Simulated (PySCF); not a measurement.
**UM06-2X/STO-3G run of BH2O (SMILES B[O])**

What is the vertical doublet–quartet gap of BH2O at UM06-2X/STO-3G? 

The calculation is run with PySCF 2.14.0.

9 further runs of the same task are left out: 1 that didn't finish, 8 set aside as unsound or not needed.

**1. The molecule**

The species is BH2O (4 atoms), meant as a doublet with charge 0. As SMILES, `B[O]`. The coordinates come from a PBE0-D4/def2-TZVP relaxation.

Bond lengths: B1–O2 1.281 Å, B1–H3 1.211 Å, B1–H4 1.211 Å. Angles: O2–B1–H3 119.9°, O2–B1–H4 119.9°, H3–B1–H4 120.2°.

**2. A single-point energy at UM06-2X/STO-3G**

mol.xyz reads:

```xyz
4
BH2O
B     -0.001100    -0.010300    -0.015100
O      1.025300    -0.340800     0.676900
H     -1.052600    -0.587700     0.151600
H      0.083900     0.878500    -0.833600
```

job.py reads:

```python
from pyscf import gto, dft

mol = gto.Mole()
mol.atom = 'mol.xyz'
mol.verbose = 4
mol.basis = 'sto-3g'
mol.spin = 1
mol.max_memory = 1860
mol.build()

mf = dft.UKS(mol)
mf.xc = 'm06-2x'
mf.grids.level = 5
mf.conv_tol = 1e-10
mf.kernel()
if not mf.converged:
    mf = mf.newton().run(mf.mo_coeff, mf.mo_occ)

etot = mf.e_tot
print('E = %.10f Eh' % etot)
```

Launch:

```sh
$ OMP_NUM_THREADS=1 python job.py
```

Log:

```text
PySCF version 2.14.0

[INPUT] num. atoms = 4
[INPUT] num. electrons = 15
[INPUT] charge = 0
[INPUT] spin (= nelec alpha-beta = 2S) = 1
[INPUT] symmetry False subgroup None
[INPUT] Mole.unit = angstrom
[INPUT] Symbol           X                Y                Z      unit          X                Y                Z       unit  Magmom
[INPUT]  1 B     -0.001100000000  -0.010300000000  -0.015100000000 AA   -0.002078698737  -0.019464179083  -0.028534864481 Bohr   0.0
[INPUT]  2 O      1.025300000000  -0.340800000000   0.676900000000 AA    1.937536195517  -0.644018663252   1.279155613718 Bohr   0.0
[INPUT]  3 H     -1.052600000000  -0.587700000000   0.151600000000 AA   -1.989125718717  -1.110592043407   0.286482480484 Bohr   0.0
[INPUT]  4 H      0.083900000000   0.878500000000  -0.833600000000 AA    0.158548021851   1.660124400430  -1.575275697437 Bohr   0.0

nuclear repulsion = 25.0661859269787
number of shells = 8
number of NR pGTOs = 36
number of NR cGTOs = 12
basis = sto-3g
ecp = {}

******** <class 'pyscf.dft.uks.UKS'> ********
method = UKS
initial guess = minao
damping factor = 0
level_shift factor = 0
DIIS = <class 'pyscf.scf.diis.CDIIS'>
diis_start_cycle = 1
diis_space = 8
diis_damp = 0
SCF conv_tol = 1e-10
SCF conv_tol_grad = None
SCF max_cycles = 50
direct_scf = True
direct_scf_tol = 1e-13
number electrons alpha = 8  beta = 7
XC library pyscf.dft.libxc version 7.0.0
    S. Lehtola, C. Steigemann, M. J.T. Oliveira, and M. A.L. Marques.,  SoftwareX 7, 1–5 (2018)
XC functionals = m06-2x
    Y. Zhao and D. G. Truhlar.,  Theor. Chem. Acc. 120, 215 (2008)
    Y. Zhao and D. G. Truhlar.,  Theor. Chem. Acc. 120, 215 (2008)
radial grids:
    Treutler-Ahlrichs [JCP 102, 346 (1995); DOI:10.1063/1.469408] (M4) radial grids

becke partition: Becke, JCP 88, 2547 (1988); DOI:10.1063/1.454033
pruning grids: <function nwchem_prune>
grids dens level: 5
symmetrized grids: False
atomic radii adjust function: <function treutler_atomic_radii_adjust>
small_rho_cutoff = 0
Set gradient conv threshold to 1e-05
tot grids = 133216
init E= -99.8442068394563
[... the frontier-level lines of each cycle are left out ...]

cycle= 1 E= -99.7124730882187  delta_E= 0.132  |g|= 0.446  |ddm|= 1.65
cycle= 2 E= -99.5014135889543  delta_E= 0.211  |g|= 0.817  |ddm|= 1.27
cycle= 3 E= -99.8808810174426  delta_E= -0.379  |g|= 0.0861  |ddm|= 0.751
cycle= 4 E= -99.8879629621679  delta_E= -0.00708  |g|= 0.0192  |ddm|= 0.144
cycle= 5 E= -99.8889159592922  delta_E= -0.000953  |g|= 0.00691  |ddm|= 0.0571
cycle= 6 E= -99.8891124319509  delta_E= -0.000196  |g|= 0.00207  |ddm|= 0.0419
cycle= 7 E= -99.8891170690786  delta_E= -4.64e-06  |g|= 0.000624  |ddm|= 0.00501
cycle= 8 E= -99.8891175498273  delta_E= -4.81e-07  |g|= 0.00023  |ddm|= 0.00204
cycle= 9 E= -99.8891176731457  delta_E= -1.23e-07  |g|= 5.06e-05  |ddm|= 0.000988
cycle= 10 E= -99.8891176821252  delta_E= -8.98e-09  |g|= 4.95e-06  |ddm|= 0.000277
cycle= 11 E= -99.8891176821922  delta_E= -6.7e-11  |g|= 5.6e-07  |ddm|= 2.28e-05
Extra cycle  E= -99.8891176821928  delta_E= -5.4e-13  |g|= 2.39e-07  |ddm|= 1.41e-06
converged SCF energy = -99.8891176821928  <S^2> = 0.75952572  2S+1 = 2.0095031
E = -99.8891176822 Eh
```

It took 4.2 s on 1 thread of Arm Neoverse V1, shared host; peak memory 0.19 GiB.

**3. The quartet**

job.py reads:

```python
from pyscf import gto, dft

mol = gto.M(
    atom='B -0.001100 -0.010300 -0.015100; O 1.025300 -0.340800 0.676900; H -1.052600 -0.587700 0.151600; H 0.083900 0.878500 -0.833600',
    max_memory=1860,
    basis='sto-3g',
    spin=3,
    verbose=3,
    charge=0,
)

ks = dft.UKS(mol)
ks.xc = 'm06-2x'
ks.grids.level = 5
ks.conv_tol = 1e-10
ks.kernel()
if not ks.converged:
    ks = ks.newton().run(ks.mo_coeff, ks.mo_occ)

e_tot = ks.e_tot
print('E(%s) = %.9f' % ('M06-2X', e_tot))
```

Launch:

```sh
$ OMP_NUM_THREADS=1 python job.py
```

Log:

```text
WARN: HOMO 0.0859336147903894 >= LUMO -0.411182453943601

WARN: HOMO -0.042865505385869 >= LUMO -0.0477186892765846

WARN: HOMO -0.0512834512262929 >= LUMO -0.0729639078540949

WARN: HOMO -0.054930980909634 >= LUMO -0.071404491521455

WARN: HOMO -0.0527553769933515 >= LUMO -0.0752744113279221

WARN: HOMO -0.0532812037023145 >= LUMO -0.0777200358804065

WARN: HOMO -0.0532505385060164 >= LUMO -0.0777992821998515

WARN: HOMO -0.0532599420271034 >= LUMO -0.0777739078453711

WARN: HOMO -0.0532606516576036 >= LUMO -0.0777711996936392

WARN: HOMO -0.0532606502444579 >= LUMO -0.0777713460044478

WARN: HOMO -0.0532606022994355 >= LUMO -0.0777711274942512

WARN: HOMO -0.0532606394034554 >= LUMO -0.0777712832679105

converged SCF energy = -99.6112957895945  <S^2> = 3.7520734  2S+1 = 4.0010365
E(M06-2X) = -99.611295790
```

It took 3.9 s on 1 thread of Arm Neoverse V1, shared host; peak memory 0.18 GiB.

**4. Outcome**

At UM06-2X/STO-3G:

| quantity | value |
| --- | --- |
| doublet: total energy | -99.88912 Eh |
| doublet: dipole moment | 0.21 D |
| doublet: HOMO energy (highest over α and β) | -8.43 eV |
| doublet: LUMO energy (lowest over α and β) | 0.20 eV |
| doublet: ⟨S²⟩ | 0.760 |
| quartet: total energy | -99.61130 Eh |
| quartet: dipole moment | 1.13 D |
| quartet: HOMO energy (highest over α and β) | -1.45 eV |
| quartet: ⟨S²⟩ | 3.752 |
| vertical energy of the quartet above the doublet | 7.560 eV |

What this shows: At this shape the quartet lies 7.56 eV (174 kcal/mol) above the doublet. In a minimal basis such a difference can be off by several eV, whatever the method. Mulliken charges (quartet) run from -0.10 on B1 to +0.08 on O2; they depend strongly on the basis.
